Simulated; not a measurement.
Cs: computed property card

Cs:
```xyz
1
Lattice="-3.0201 3.0201 3.0201 3.0201 -3.0201 3.0201 3.0201 3.0201 -3.0201" Properties=species:S:1:pos:R:3 pbc="T T T"
Cs     0.0000     0.0000     0.0000
```

Space group Im-3m (No. 229), bcc (W type); conventional cell a = 6.0401 Å, b = 6.0401 Å, c = 6.0401 Å, α = 90.00°, β = 90.00°, γ = 90.00°.

Method: DFT-PBE+D3(BJ) with PAW potentials. Geometry: relaxed at this level of theory. Other levels are named where they apply.

Cell and energy:

```
Quantity             Result
---------------  ----------
Volume per atom   110.18 Å³
Density          2.00 g/cm³
```

Electronic structure:

```
Item                                                                        Value
------------------------------------  -------------------------------------------
Electronic character                                            metallic (no gap)
Density of states at the Fermi level  1.4 states/eV per atom (mean over ±0.08 eV)
```

Mechanics:

```
Property                                                                      Result
--------------------------------------------  --------------------------------------
Bulk modulus (Birch–Murnaghan fit)                                           2.1 GPa
Pressure derivative B′                                                           3.1
Elastic constants (relaxed ions, GPa)                C11 = 2.4, C12 = 2.0, C44 = 1.7
Mechanical stability                          stable (all eigenvalues of C positive)
Hill bulk and shear moduli                                           2.1 and 0.8 GPa
Young's modulus                                                              2.1 GPa
Poisson's ratio                                                                 0.34
Debye temperature from the elastic constants                                  43.7 K
```

Measured values beside these (the calculation is for a static lattice, so differences also hold thermal and zero-point effects unless the basis says static lattice):

```tsv
quantity	measured	PBE+D3(BJ)	basis and source
a (Å)	6.039	6.040	static lattice; 0 K; as given in Gábor I. Csonka, John P. Perdew, Adrienn Ruzsinszky et al., Physical Review B (2009), arXiv:0903.4037
B₀ (GPa)	2.1	2.1	static lattice; 0 K; corrected for temperature and zero-point phonon effects; as given in H. Levämäki, M. P. J. Punkkinen, K. Kokko et al., Physical Review B (2014), arXiv:1402.3671
C11 (GPa)	2.6	2.4	temperature not stated; as given in arXiv:1601.06701
C12 (GPa)	2.2	2.0	temperature not stated; as given in arXiv:1601.06701
C44 (GPa)	1.6	1.7	temperature not stated; as given in arXiv:1601.06701
```

The PBE+D3(BJ) relaxation kept the symmetry of its start. The pairwise dispersion correction was not fitted to metals. As this level gives no gap, shear constants depend on the k-mesh and smearing (Fermi–Dirac, 0.1 eV here). Scalar-relativistic: spin–orbit coupling is off unless named, which matters more the heavier the elements.

Potentials: the later of the program's two PAW sets.
